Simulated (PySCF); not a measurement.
For rock-salt MgO, PBE (GTH pseudopotentials with an all-electron correction, Gaussian basis; PySCF) gives:

lattice constant a: 4.257 Å
bulk modulus: 149 GPa
cohesive energy: 4.97 eV/atom

Q: What does MP2 (GTH pseudopotentials with an all-electron correction, Gaussian basis, Mg 2s and 2p left out of the correlation; PySCF) give for the same quantities?

A: 
- lattice constant a: 4.247 Å (falls by 0.2 %)
- bulk modulus: 152 GPa (goes up by 2.0 %)
- cohesive energy: 5.49 eV/atom (grows by 0.52 eV/atom)

For comparison: lattice constant a 4.189 Å (measured, static lattice: zero-point anharmonic expansion removed; as tabulated in Mejia-Rodriguez and Trickey (2018), arXiv:1807.09216); bulk modulus 170 GPa (measured, 0 K value with the zero-point phonon effect removed; as tabulated in Mejia-Rodriguez and Trickey (2018), arXiv:1807.09216); cohesive energy 5.2 eV/atom (measured, static lattice: zero-point vibration energy added, our sources range from 5.19 to 5.27; as tabulated in Mejia-Rodriguez and Trickey (2018), arXiv:1807.09216).

Changes are worked out from the printed values. The numerical uncertainty is at least 0.02 Å in the lattice constant and 3 % in the bulk modulus, so PBE and MP2 can't be told apart in these two; the change in cohesive energy is well above its uncertainty (about 0.12 eV/atom).

Unless a cell is named, each level is at its own relaxed cell (PBE 9.64, MP2 9.57 Å³/atom).
